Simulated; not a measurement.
# MgNaH (singlet): correlated methods under varied settings at distance Na1–Mg2 = 4.234 Å

What do other methods and options give for MgNaH (singlet) at this geometry, and how long do they take?

The runs use an electronic-structure code, Gaussian basis; the settings change from run to run.

40 further runs of the same task are left out: 23 for a known fault of the program, 13 that didn't finish, 4 set aside as unsound or not needed. Runs told in other sessions of the task aren't counted.

### Step 1. The system

The geometry derives from a PBE0/def2-TZVP stationary point (not a proven minimum). One bond is set to the value named and the two fragments are kept rigid.

3 atoms, charge 0, spin multiplicity 1.

Atoms are counted from 1 here; the program's logs count them from 0.

Bond lengths: Mg2–H3 1.747 Å.

### Step 2. BCCD on RHF/pcseg-2

Contents of in.yaml:

```yaml
crystal:
  periodic: [false, false, false]
  atoms:
    - {symbol: Na, position_ang: [0.000000, 0.000000, -3.405133]}
    - {symbol: Mg, position_ang: [0.000000, 0.000000, 0.828867]}
    - {symbol: H, position_ang: [0.000000, 0.000000, 2.576267]}
basis:
  gaussian: {orbitals: pcseg-2}
magnetization: {spin_polarized: false}
correlation: {method: bccd, electrons: outside_noble_gas}
```

Command:

```bash
dft run in.yaml --threads 1 --pin off --events-out ev --progress --plain --max-ram 2393MiB
```

Output, shortened:

```text
Functional definition: HF
  name "HF"
  cite "Fock, Z. Phys. 61, 126 (1930) doi:10.1007/BF01340294"
  parent pbe
[...]
405 factors; integrals over basis functions are off by at most 9.1e-4 eV
[...]
mean field -9850.20163180 eV, -361.9882332622 hartree, gradient 3.4e-6 eV, S^2 0.000000; 0 other end points of the search recorded, 0 dependent functions left out; unrestricted orbitals would lower it
10 core orbitals not correlated: weight in the atoms' cores, before any rotation towards them, 1.000 or more for the frozen orbitals, at most 0.000 for the correlated occupied ones
reference -9850.20163180 eV, -361.9882332622 hartree; 2, 2 occupied and 40, 40 virtual orbitals, 405 factors
second order -1.21772122 eV of doubles, -0.00000000 eV of singles
cycle   1  -1.48784480 eV  change   -2.7e-1 eV  update   7.8e-2
[...]
cycle  14  -1.69960269 eV  change   -1.3e-6 eV  update   1.4e-6
Total energy: -9851.90123449 eV, -362.0506925089 hartree
```

Run time: 0.81 s. Hardware: 1 thread of Arm Neoverse N1, shared host.

From the report: correlation -1.6996 eV; largest double amplitude 0.21.

### Step 3. NEVPT2(2,3)/def2-SVPD

Contents of in.yaml:

```yaml
crystal:
  periodic: [false, false, false]
  atoms:
    - {symbol: Na, position_ang: [0.000000, 0.000000, -3.405133]}
    - {symbol: Mg, position_ang: [0.000000, 0.000000, 0.828867]}
    - {symbol: H, position_ang: [0.000000, 0.000000, 2.576267]}
basis:
  gaussian: {orbitals: def2-SVPD, fitting: {mean_field: def2-universal-jkfit}}
correlation: {method: sc_nevpt2, electrons: outside_noble_gas, active_space: {window: {electrons: 2, orbitals: 3}}}
scf: {lower_state_search: off}
```

Same command.

Output:

```text
Functional definition: HF
  name "HF"
  cite "Fock, Z. Phys. 61, 126 (1930) doi:10.1007/BF01340294"
  parent pbe
  exchange = exact_x
  correlation = 0
these checks for a lower state are left out or cut short: stability, starts, cluster_reference, orbital_swaps, neighbouring_geometries, increment
242 factors; integrals over basis functions are off by at most 5.3e-1 eV
mean field evaluation 1: about -9846.2239 eV, gradient 7.0e0 eV
mean field evaluation 2: about -9846.7935 eV, gradient 2.1e0 eV
mean field evaluation 4: about -9846.8652 eV, gradient 6.6e-2 eV
mean field -9846.86530635 eV, -361.8656255635 hartree, gradient 1.4e-6 eV, S^2 0.000000; 0 other end points of the search recorded, 0 dependent functions left out
reference -9846.86530635 eV, -361.8656255635 hartree; 12, 12 occupied and 35, 35 virtual orbitals, 242 factors
state -9847.47796868 eV, -361.8881404886 hartree
state -9847.47796868 eV, -361.8881404886 hartree; corrected -9848.25765269 eV, -361.9167933475 hartree
Total energy: -9848.25765269 eV, -361.9167933475 hartree
Checks for a lower state left out: stability, starts, cluster_reference, orbital_swaps, neighbouring_geometries, increment
```

Wall time 0.48 s (1 thread of Arm Neoverse N1, shared host).

From the report: 5 determinants; active occupations 1.80, 0.17, 0.03.

### Step 4. CCSDT(Q)/B on UHF/cc-pVDZ

Contents of in.yaml:

```yaml
crystal:
  periodic: [false, false, false]
  atoms:
    - {symbol: Na, position_ang: [0.000000, 0.000000, -3.405133]}
    - {symbol: Mg, position_ang: [0.000000, 0.000000, 0.828867]}
    - {symbol: H, position_ang: [0.000000, 0.000000, 2.576267]}
basis:
  gaussian: {orbitals: cc-pVDZ}
magnetization: {spin_polarized: true, initial_magnetization: 0}
correlation: {method: ccsdt_q_b, electrons: outside_noble_gas}
scf: {omitted_lower_state_checks: [cluster_reference]}
```

The command is unchanged.

Output, shortened:

```text
Functional definition: HF
  name "HF"
  cite "Fock, Z. Phys. 61, 126 (1930) doi:10.1007/BF01340294"
  parent pbe
[...]
732 factors; integrals over basis functions are off by at most 1.4e-7 eV
[...]
mean field -9850.71789777 eV, -362.0072056866 hartree, gradient 4.5e-6 eV, S^2 0.749807; 6 other end points of the search recorded, 0 dependent functions left out
10 core orbitals not correlated: weight in the atoms' cores, before any rotation towards them, 1.000 or more for the frozen orbitals, at most 0.000 for the correlated occupied ones
reference -9850.71789777 eV, -362.0072056866 hartree; 2, 2 occupied and 29, 29 virtual orbitals, 732 factors
second order -0.81049221 eV of doubles, -0.00000000 eV of singles
cycle   1  -1.02609899 eV  change   -2.2e-1 eV  update   6.5e-2
[...]
cycle  25  -1.43214040 eV  change   -1.0e-7 eV  update   1.3e-7
perturbative correction -0.00285572 eV, -0.0001049458 hartree
Total energy: -9852.15289389 eV, -362.0599408213 hartree
Checks for a lower state left out: cluster_reference
```

It took 6 s on 1 thread of Arm Neoverse N1, shared host.

From the report: ⟨S²⟩ of the determinant 0.750 (pure singlet: 0.00); correlation -1.4350 eV; T1 0.192; largest double amplitude 0.26. The determinant of CCSDT(Q)/B (⟨S²⟩ 0.75) is far from a pure spin state, so its energy mixes those of several spin states; high orders of coupled cluster remove much of that, low ones don't.

### Step 5. HF/def2-SVPD

Contents of in.yaml:

```yaml
crystal:
  periodic: [false, false, false]
  atoms:
    - {symbol: Na, position_ang: [0.000000, 0.000000, -3.405133]}
    - {symbol: Mg, position_ang: [0.000000, 0.000000, 0.828867]}
    - {symbol: H, position_ang: [0.000000, 0.000000, 2.576267]}
basis:
  gaussian: {orbitals: def2-SVPD}
magnetization: {spin_polarized: false}
hamiltonian: {xc: hf, pseudopotentials: {relativity: scalar}}
accuracy: high
output: {forces: true, orbitals: {seedname: orbitals}}
```

The command is unchanged.

Output, shortened:

```text
Functional definition: HF
  name "HF"
  cite "Fock, Z. Phys. 61, 126 (1930) doi:10.1007/BF01340294"
  parent pbe
[...]
767 factors; integrals over basis functions are off by at most 3.8e-9 eV
[...]
mean field -9859.74168532 eV, -362.3388237624 hartree, gradient 2.1e-8 eV, S^2 0.000000; 0 other end points of the search recorded, 0 dependent functions left out
[...]
reference -9859.74168532 eV, -362.3388237624 hartree; 12, 12 occupied and 35, 35 virtual orbitals, 767 factors
Total energy: -9859.74168532 eV, -362.3388237624 hartree
Relativity: scalar
Atom 0 at     0.000000     0.000000    -3.405133 Å, force     0.000000     0.000000     0.752640 eV/Å
Atom 1 at     0.000000     0.000000     0.828867 Å, force    -0.000000     0.000000    -0.694058 eV/Å
Atom 2 at     0.000000     0.000000     2.576267 Å, force     0.000000    -0.000000    -0.058582 eV/Å
Dipole moment:    -0.000000    -0.000000    -1.663374 e Å
```

It took 0.78 s on 1 thread of Arm Neoverse N1, shared host.

### Step 6. MP2 on RHF/STO-3G

Contents of in.yaml:

```yaml
crystal:
  periodic: [false, false, false]
  atoms:
    - {symbol: Na, position_ang: [0.000000, 0.000000, -3.405133]}
    - {symbol: Mg, position_ang: [0.000000, 0.000000, 0.828867]}
    - {symbol: H, position_ang: [0.000000, 0.000000, 2.576267]}
basis:
  gaussian: {orbitals: STO-3G}
magnetization: {spin_polarized: false}
correlation: {method: mp2, electrons: outside_noble_gas}
```

Launched as before.

Output, shortened:

```text
Functional definition: HF
  name "HF"
  cite "Fock, Z. Phys. 61, 126 (1930) doi:10.1007/BF01340294"
  parent pbe
[...]
177 factors; integrals over basis functions are off by at most 2.0e-4 eV
[...]
mean field -9718.60087267 eV, -357.1519945662 hartree, gradient 6.8e-6 eV, S^2 0.000000; 0 other end points of the search recorded, 0 dependent functions left out; unrestricted orbitals would lower it
[...]
unrestricted determinant -9720.80996666 eV, -357.2331772732 hartree, S^2 1.0039
10 core orbitals not correlated: weight in the atoms' cores, before any rotation towards them, 1.000 or more for the frozen orbitals, at most 0.000 for the correlated occupied ones
reference -9718.60087267 eV, -357.1519945662 hartree; 2, 2 occupied and 7, 7 virtual orbitals, 177 factors
second order -1.35509753 eV of doubles, -0.00000000 eV of singles
WARN: the method's energy lies above the unrestricted determinant's, so it is not that of the lowest state
Total energy: -9719.95597020 eV, -357.2017934821 hartree
```

It took 0.15 s on 1 thread of Arm Neoverse N1, shared host.

The report marks this result as in doubt.

### Step 7. CCSD/aug-cc-pVDZ

in.yaml, as its differences from that of step 6:

```diff
@@ -7,4 +7,5 @@
 basis:
-  gaussian: {orbitals: STO-3G}
+  gaussian: {orbitals: aug-cc-pVDZ}
 magnetization: {spin_polarized: false}
-correlation: {method: mp2, electrons: outside_noble_gas}
+hamiltonian: {xc: {name: PBE0}}
+correlation: {method: ccsd, electrons: outside_noble_gas}
```

Launched as before.

Output, shortened:

```text
Functional definition: PBE0
  name "PBE0"
  cite "Adamo & Barone, J. Chem. Phys. 110, 6158 (1999) doi:10.1063/1.478522"
  cite "Perdew, Burke & Ernzerhof, Phys. Rev. Lett. 77, 3865 (1996) doi:10.1103/PhysRevLett.77.3865"
  parent pbe
[...]
599 factors; integrals over basis functions are off by at most 5.5e-4 eV
[...]
mean field -9869.77337215 eV, -362.7074814538 hartree, gradient 7.9e-6 eV, S^2 0.000000; 0 other end points of the search recorded, 0 dependent functions left out; unrestricted orbitals would lower it
10 core orbitals not correlated: weight in the atoms' cores, before any rotation towards them, 1.000 or more for the frozen orbitals, at most 0.000 for the correlated occupied ones
reference -9850.25958064 eV, -361.9903628428 hartree; 2, 2 occupied and 51, 51 virtual orbitals, 599 factors
second order -1.37919589 eV of doubles, -0.06948348 eV of singles
cycle   1  -1.74241848 eV  change   -2.9e-1 eV  update   7.9e-2
[...]
cycle  13  -1.94180006 eV  change   -8.9e-7 eV  update   4.4e-6
Total energy: -9852.20138070 eV, -362.0617226788 hartree
```

Wall time 4.2 s (1 thread of Arm Neoverse N1, shared host).

From the report: correlation -1.9418 eV; T1 0.025; largest double amplitude 0.14. The orbitals are Kohn-Sham ones, so correlation energy and T1 don't compare with those on Hartree-Fock orbitals.

### Step 8. The runs in one table

 † marks a result that the program doubts.

```csv
level,correlated,functions,energy (eV),time
BCCD on RHF/pcseg-2,outside noble gas,52,-9851.9012,0.81 s
"NEVPT2(2,3)/def2-SVPD",outside noble gas,47,-9848.2577,0.48 s
CCSDT(Q)/B on UHF/cc-pVDZ,outside noble gas,41,-9852.1529,6 s
HF/def2-SVPD (relativity set),,47,-9859.7417,0.78 s
MP2 on RHF/STO-3G †,outside noble gas,19,-9719.9560,0.15 s
CCSD/aug-cc-pVDZ (on PBE0 orbitals),outside noble gas,63,-9852.2014,4.2 s
```

### Step 9. Summary of results

```
quantity                           value
    runs                               6
quickest     MP2 on RHF/STO-3G †, 0.15 s
 slowest  CCSDT(Q)/B on UHF/cc-pVDZ, 6 s
```

In words: Total energies in different bases, with other cores or another treatment of relativity can't be set against each other. CCSDT(Q)/B on UHF/cc-pVDZ took 40 times as long as MP2 on RHF/STO-3G †; the jobs differ in more than the method.
